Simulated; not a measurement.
# Iodine, solid I2 (Cmce) under PBE: how the Gaussian smearing moves the result

A convergence test of the Gaussian smearing width. The geometry was relaxed under PBE beforehand and stays fixed; 7 values are run, from 0.01 to 1.0 eV. Wanted are the values from which on the energy stays within 10 and 1 meV/atom, and the pressure within 0.5 GPa, of the narrowest run. Spin polarisation is left out.

Computed with an electronic-structure code (DFT PBE, plane waves with PAW, scalar-relativistic, unless a step says otherwise).

## (1) The system as given

The structure is orthorhombic, space group Cmce (No. 64). Conventional cell: a = 8.938 Å, b = 4.603 Å, c = 9.876 Å, α = 90.00°, β = 90.00°, γ = 90.00°. I (site symmetry m) has 1 I at 2.81 Å as nearest neighbours.

As a file:

```xyz
4
Lattice="4.4691 -2.3016 0.0000 4.4691 2.3016 0.0000 0.0000 0.0000 9.8760" Properties=species:S:1:pos:R:3 pbc="T T T"
I     4.4691   -1.5777    1.2050
I     4.4691   -0.7239    6.1430
I     4.4691    1.5777    8.6710
I     4.4691    0.7239    3.7330
```

## (2) Run at 0.01 eV

The run at 0.01 eV.

Contents of input.yaml:

```yaml
crystal:
  lattice:
    - [4.4691335775, -2.3015586197, 0.0]
    - [4.4691335775, 2.3015586197, 0.0]
    - [0.0, 0.0, 9.8759877929]
  atoms:
    - { symbol: I, position: [0.8427352896, 0.1572647104, 0.1220149726] }
    - { symbol: I, position: [0.6572647104, 0.3427352896, 0.6220149726] }
    - { symbol: I, position: [0.1572647104, 0.8427352896, 0.8779850274] }
    - { symbol: I, position: [0.3427352896, 0.6572647104, 0.3779850274] }
hamiltonian:
  xc: pbe
  pseudopotentials:
    kind: paw
    paw:
      I: "pseudopotentials/I.paw"
basis:
  ecutwfc: 420
  fft_grid_basis: typed
kpoints:
  mp_grid: { grid: [8, 8, 4], shift: [0, 0, 0] }
magnetization:
  spin_polarized: false
scf:
  occupations: { method: gaussian, width: 0.01 }
  lower_state_search: "off"
output:
  stress: true
```

Run with:

```sh
dft run input.yaml --threads 1 --pin off --max-ram 3584MiB --backend cpu --events-out ev --progress --plain --runs-dir out
```

What it wrote, cut to the lines that bear on the results:

```text
[...]
Pseudopotentials: kind: paw
Pseudopotential: I, paw, valence charge 17, recommended cutoff 420 eV (normal), <dir>
Functional definition: PBE
[...]
Crystal: 4 atoms, lattice volume = 203.168 Å³
Basis set: ecut = 420 eV, 3981 PW (Γ)
Bands: 39, of which v1, the nominal top of the filled ones, is band 34 counted from 1 (33 counted from 0)
Symmetry: 8 space group operations
Space group: Cmce (ITA 64), of the structure as read, at distance tolerance 5.9e-5 Å
k-points: 63 of 256
[...]
SCF iter   1: F=—  HF=-30051.631489 eV  |F-HF|=—  |Δ(HF+E_count)|=         —  Δρ=8.74e-4  dr2=1.24e-3  ethr=1.77e-3  ⟨swp⟩=10.0  Hψ=11738  notcnv=0
[...]
SCF iter   7: F=-30051.632870 eV  HF=-30051.632870 eV  |F-HF|=4.78e-8  |Δ(HF+E_count)|=   2.15e-7  Δρ=4.80e-6  dr2=7.12e-8  ethr=1.47e-10  ⟨swp⟩=3.5  Hψ=10415  notcnv=0
[...]
SCF converged after 7 iterations
Free energy (F): -30051.632870 eV
[...]
E sigma→0 (E₀):  -30051.632870 eV
Fermi energy:    3.580060 eV
[...]
--- Stress (GPa, compression-positive) ---
        0.025789       0.000000       0.000000
        0.000000      -0.007998       0.000000
        0.000000       0.000000      -0.082715
  P = ⅓ Tr σ = -0.0216 GPa (-0.216 kbar)
```

Run time: 28 s. Hardware: 1 thread of Intel Xeon Platinum 8259CL at 2.50GHz (Skylake/Cascade Lake), shared host; peak memory 0.79 GiB.

## (3) Run at 0.03 eV

The run at 0.03 eV.

input.yaml: that of step 2 with these lines changed.

```diff
@@ -24,3 +24,3 @@
 scf:
-  occupations: { method: gaussian, width: 0.01 }
+  occupations: { method: gaussian, width: 0.03 }
   lower_state_search: "off"
@@ -28 +28,5 @@
   stress: true
+  write_density: true
+  write_potential: true
+  elf: true
+  volumetric_format: npy
```

Run with:

```sh
dft run input.yaml --threads 1 --pin off --max-ram 3584MiB --backend cpu --events-out ev --progress --plain --runs-dir out
```

What it wrote, cut to the lines that bear on the results:

```text
[...]
[... 3 set-up lines as earlier in the session ...]
[...]
Crystal: 4 atoms, lattice volume = 203.168 Å³
Basis set: ecut = 420 eV, 3981 PW (Γ)
Bands: 41, of which v1, the nominal top of the filled ones, is band 34 counted from 1 (33 counted from 0)
[... 2 set-up lines as earlier in the session ...]
k-points: 63 of 256
[...]
SCF iter   1: F=—  HF=-30051.631428 eV  |F-HF|=—  |Δ(HF+E_count)|=         —  Δρ=8.77e-4  dr2=1.25e-3  ethr=1.77e-3  ⟨swp⟩=9.3  Hψ=12611  notcnv=0  defer=12
[...]
SCF iter   7: F=-30051.632870 eV  HF=-30051.632870 eV  |F-HF|=1.70e-8  |Δ(HF+E_count)|=   1.66e-7  Δρ=3.21e-6  dr2=3.19e-8  ethr=1.47e-10  ⟨swp⟩=18.0  Hψ=19951  notcnv=0
[...]
SCF converged after 7 iterations
Free energy (F): -30051.632870 eV
[...]
E sigma→0 (E₀):  -30051.632870 eV
Fermi energy:    3.579432 eV
[...]
--- Stress (GPa, compression-positive) ---
        0.025771       0.000000       0.000000
        0.000000      -0.008011       0.000000
        0.000000       0.000000      -0.082704
  P = ⅓ Tr σ = -0.0216 GPa (-0.216 kbar)
--- Band table (eV; the first three rows and the last of 63) ---
[...]
```

It took 47 s on 1 thread of Intel Xeon Platinum 8259CL at 2.50GHz (Skylake/Cascade Lake), shared host; peak memory 0.81 GiB.

## (4) Run at 0.1 eV

The run at 0.1 eV.

input.yaml: that of step 3 with these lines changed.

```diff
@@ -24,3 +24,3 @@
 scf:
-  occupations: { method: gaussian, width: 0.03 }
+  occupations: { method: gaussian, width: 0.1 }
   lower_state_search: "off"
```

Run with:

```sh
dft run input.yaml --threads 1 --pin off --max-ram 3584MiB --backend cpu --events-out ev --progress --plain --runs-dir out
```

What it wrote, cut to the lines that bear on the results:

```text
[...]
[... 3 set-up lines as earlier in the session ...]
[...]
Crystal: 4 atoms, lattice volume = 203.168 Å³
Basis set: ecut = 420 eV, 3981 PW (Γ)
Bands: 41, of which v1, the nominal top of the filled ones, is band 34 counted from 1 (33 counted from 0)
[... 2 set-up lines as earlier in the session ...]
k-points: 63 of 256
[...]
SCF iter   1: F=—  HF=-30051.631421 eV  |F-HF|=—  |Δ(HF+E_count)|=         —  Δρ=8.77e-4  dr2=1.25e-3  ethr=1.77e-3  ⟨swp⟩=8.6  Hψ=12027  notcnv=0  defer=48
[...]
SCF iter   7: F=-30051.632870 eV  HF=-30051.632870 eV  |F-HF|=2.24e-8  |Δ(HF+E_count)|=   1.92e-7  Δρ=3.51e-6  dr2=3.82e-8  ethr=1.47e-10  ⟨swp⟩=16.5  Hψ=21472  notcnv=0
[...]
SCF converged after 7 iterations
Free energy (F): -30051.632870 eV
[...]
E sigma→0 (E₀):  -30051.632870 eV
Fermi energy:    3.568707 eV
[...]
--- Stress (GPa, compression-positive) ---
        0.025776       0.000000       0.000000
        0.000000      -0.008009       0.000000
        0.000000       0.000000      -0.082709
  P = ⅓ Tr σ = -0.0216 GPa (-0.216 kbar)
--- Band table (eV; the first three rows and the last of 63) ---
[...]
```

It took 51 s on 1 thread of Intel Xeon Platinum 8259CL at 2.50GHz (Skylake/Cascade Lake), shared host; peak memory 0.81 GiB.

## (5) Run at 0.2 eV

The run at 0.2 eV.

input.yaml: that of step 4 with these lines changed.

```diff
@@ -24,3 +24,3 @@
 scf:
-  occupations: { method: gaussian, width: 0.1 }
+  occupations: { method: gaussian, width: 0.2 }
   lower_state_search: "off"
@@ -28,5 +28 @@
   stress: true
-  write_density: true
-  write_potential: true
-  elf: true
-  volumetric_format: npy
```

Run with:

```sh
dft run input.yaml --threads 1 --pin off --max-ram 3584MiB --backend cpu --events-out ev --progress --plain --runs-dir out
```

What it wrote, cut to the lines that bear on the results:

```text
[...]
[... 3 set-up lines as earlier in the session ...]
[...]
Crystal: 4 atoms, lattice volume = 203.168 Å³
Basis set: ecut = 420 eV, 3981 PW (Γ)
Bands: 39, of which v1, the nominal top of the filled ones, is band 34 counted from 1 (33 counted from 0)
[... 2 set-up lines as earlier in the session ...]
k-points: 63 of 256
[...]
SCF iter   1: F=—  HF=-30051.631488 eV  |F-HF|=—  |Δ(HF+E_count)|=         —  Δρ=8.73e-4  dr2=1.24e-3  ethr=1.77e-3  ⟨swp⟩=8.2  Hψ=10753  notcnv=0
[...]
SCF iter   7: F=-30051.632871 eV  HF=-30051.632871 eV  |F-HF|=4.74e-8  |Δ(HF+E_count)|=   2.14e-7  Δρ=4.78e-6  dr2=7.10e-8  ethr=1.47e-10  ⟨swp⟩=3.5  Hψ=10462  notcnv=0
[...]
SCF converged after 7 iterations
Free energy (F): -30051.632871 eV
[...]
E sigma→0 (E₀):  -30051.632860 eV
Entropy (-TS):   -0.000021 eV (-0.005 meV/atom)
Fermi energy:    3.558807 eV
[...]
--- Stress (GPa, compression-positive) ---
        0.025786       0.000000       0.000000
        0.000000      -0.007996       0.000000
        0.000000       0.000000      -0.082637
  P = ⅓ Tr σ = -0.0216 GPa (-0.216 kbar)
```

Wall time 34 s (1 thread of Intel Xeon Platinum 8259CL at 2.50GHz (Skylake/Cascade Lake), shared host); peak memory 0.78 GiB.

## (6) Run at 0.3 eV

The run at 0.3 eV.

input.yaml: that of step 5 with these lines changed.

```diff
@@ -24,3 +24,3 @@
 scf:
-  occupations: { method: gaussian, width: 0.2 }
+  occupations: { method: gaussian, width: 0.3 }
   lower_state_search: "off"
```

Run with:

```sh
dft run input.yaml --threads 1 --pin off --max-ram 3584MiB --backend cpu --events-out ev --progress --plain --runs-dir out
```

What it wrote, cut to the lines that bear on the results:

```text
[...]
[... 3 set-up lines as earlier in the session ...]
[...]
Crystal: 4 atoms, lattice volume = 203.168 Å³
Basis set: ecut = 420 eV, 3981 PW (Γ)
Bands: 39, of which v1, the nominal top of the filled ones, is band 34 counted from 1 (33 counted from 0)
[... 2 set-up lines as earlier in the session ...]
k-points: 63 of 256
[...]
SCF iter   1: F=—  HF=-30051.631710 eV  |F-HF|=—  |Δ(HF+E_count)|=         —  Δρ=8.68e-4  dr2=1.21e-3  ethr=1.77e-3  ⟨swp⟩=7.5  Hψ=10457  notcnv=0
[...]
SCF iter   7: F=-30051.633096 eV  HF=-30051.633096 eV  |F-HF|=2.81e-8  |Δ(HF+E_count)|=   1.74e-7  Δρ=3.96e-6  dr2=4.81e-8  ethr=1.47e-10  ⟨swp⟩=3.4  Hψ=10758  notcnv=0
[...]
SCF converged after 7 iterations
Free energy (F): -30051.633096 eV
[...]
E sigma→0 (E₀):  -30051.631994 eV
Entropy (-TS):   -0.002206 eV (-0.551 meV/atom)
Fermi energy:    3.564298 eV
[...]
--- Stress (GPa, compression-positive) ---
        0.025647       0.000000       0.000000
        0.000000      -0.007286       0.000000
        0.000000       0.000000      -0.075709
  P = ⅓ Tr σ = -0.0191 GPa (-0.191 kbar)
```

Wall time 23 s (1 thread of Intel Xeon Platinum 8259CL at 2.50GHz (Skylake/Cascade Lake), shared host); peak memory 0.8 GiB.

## (7) Run at 0.6 eV

The run at 0.6 eV.

input.yaml: that of step 6 with these lines changed.

```diff
@@ -24,3 +24,3 @@
 scf:
-  occupations: { method: gaussian, width: 0.3 }
+  occupations: { method: gaussian, width: 0.6 }
   lower_state_search: "off"
```

Run with:

```sh
dft run input.yaml --threads 1 --pin off --max-ram 3584MiB --backend cpu --events-out ev --progress --plain --runs-dir out
```

What it wrote, cut to the lines that bear on the results:

```text
band count auto-derived: 42 (N_el = 68.0; filled up to band 34; 39 by the electrons, moments and atoms)
[...]
[... 3 set-up lines as earlier in the session ...]
[...]
Crystal: 4 atoms, lattice volume = 203.168 Å³
Basis set: ecut = 420 eV, 3981 PW (Γ)
Bands: 42, of which v1, the nominal top of the filled ones, is band 34 counted from 1 (33 counted from 0)
[... 2 set-up lines as earlier in the session ...]
k-points: 63 of 256
[...]
SCF iter   1: F=—  HF=-30051.660631 eV  |F-HF|=—  |Δ(HF+E_count)|=         —  Δρ=9.28e-4  dr2=1.07e-3  ethr=1.77e-3  ⟨swp⟩=8.2  Hψ=11679  notcnv=0
[...]
SCF iter   6: F=-30051.661990 eV  HF=-30051.661990 eV  |F-HF|=1.09e-8  |Δ(HF+E_count)|=   4.73e-8  Δρ=4.61e-6  dr2=3.47e-8  ethr=1.47e-10  ⟨swp⟩=5.5  Hψ=9095  notcnv=0
[...]
SCF converged after 6 iterations
Free energy (F): -30051.661990 eV
[...]
E sigma→0 (E₀):  -30051.587172 eV
Entropy (-TS):   -0.149635 eV (-37.409 meV/atom)
Fermi energy:    3.619416 eV
[...]
--- Stress (GPa, compression-positive) ---
        0.021490       0.000000       0.000000
        0.000000       0.090180       0.000000
        0.000000       0.000000       0.264269
  P = ⅓ Tr σ = 0.1253 GPa (1.253 kbar)
```

Wall time 31 s (1 thread of Intel Xeon Platinum 8259CL at 2.50GHz (Skylake/Cascade Lake), shared host); peak memory 0.82 GiB.

## (8) Run at 1.0 eV

The run at 1.0 eV.

input.yaml: that of step 7 with these lines changed.

```diff
@@ -24,3 +24,3 @@
 scf:
-  occupations: { method: gaussian, width: 0.6 }
+  occupations: { method: gaussian, width: 1.0 }
   lower_state_search: "off"
```

Run with:

```sh
dft run input.yaml --threads 1 --pin off --max-ram 3584MiB --backend cpu --events-out ev --progress --plain --runs-dir out
```

What it wrote, cut to the lines that bear on the results:

```text
band count auto-derived: 46 (N_el = 68.0; filled up to band 34; 39 by the electrons, moments and atoms)
[...]
[... 3 set-up lines as earlier in the session ...]
[...]
Crystal: 4 atoms, lattice volume = 203.168 Å³
Basis set: ecut = 420 eV, 3981 PW (Γ)
Bands: 46, of which v1, the nominal top of the filled ones, is band 34 counted from 1 (33 counted from 0)
[... 2 set-up lines as earlier in the session ...]
k-points: 63 of 256
[...]
SCF iter   1: F=—  HF=-30051.903171 eV  |F-HF|=—  |Δ(HF+E_count)|=         —  Δρ=3.17e-3  dr2=1.86e-2  ethr=1.77e-3  ⟨swp⟩=10.6  Hψ=14496  notcnv=0
[...]
SCF iter   6: F=-30051.897486 eV  HF=-30051.897486 eV  |F-HF|=2.85e-8  |Δ(HF+E_count)|=   4.60e-7  Δρ=4.81e-6  dr2=5.70e-8  ethr=1.47e-10  ⟨swp⟩=5.0  Hψ=9347  notcnv=0
[...]
SCF converged after 6 iterations
Free energy (F): -30051.897486 eV
[...]
E sigma→0 (E₀):  -30051.420007 eV
Entropy (-TS):   -0.954958 eV (-238.739 meV/atom)
Fermi energy:    3.705251 eV
[...]
--- Stress (GPa, compression-positive) ---
        0.002831       0.000000       0.000000
        0.000000       0.729542      -0.000000
        0.000000      -0.000000       1.680861
  P = ⅓ Tr σ = 0.8044 GPa (8.044 kbar)
```

It took 34 s on 1 thread of Intel Xeon Platinum 8259CL at 2.50GHz (Skylake/Cascade Lake), shared host; peak memory 0.84 GiB.

## (9) Convergence table

Differences are taken from the run at 0.01 eV.

```
smearing (eV)  F (meV/atom)  E(σ → 0) (meV/atom)  P (GPa)  SCF cycles  CPU time
         0.01          0.00                 0.00    -0.02           7      28 s
         0.03          0.00                 0.00    -0.02           7      47 s
          0.1          0.00                 0.00    -0.02           7      51 s
          0.2          0.00                 0.00    -0.02           7      33 s
          0.3         -0.06                 0.22    -0.02           7      23 s
          0.6         -7.28                11.42     0.13           6      31 s
          1.0        -66.15                53.22     0.80           6      33 s
```

## (10) What came out

```
                                  quantity         value
energy stays within 10 meV/atom of 0.01 eV  up to 0.3 eV
            energy stays within 1 meV/atom  up to 0.3 eV
             pressure stays within 0.5 GPa  up to 0.6 eV
                       pressure at 0.01 eV     -0.02 GPa
```

At 1.0 eV the energy differs by +53.2 meV/atom and the pressure by +0.8 GPa. Over the range F shifts by -66.2 meV/atom, while E(σ → 0) shifts by +53.2. While the width stays far under the gap, it changes nothing. The cell taken over is 23 % larger than the measured one (41.15 Å³/atom, COD); without dispersion its layers, chains or molecules have drifted apart, so it no longer stands for the bulk solid.
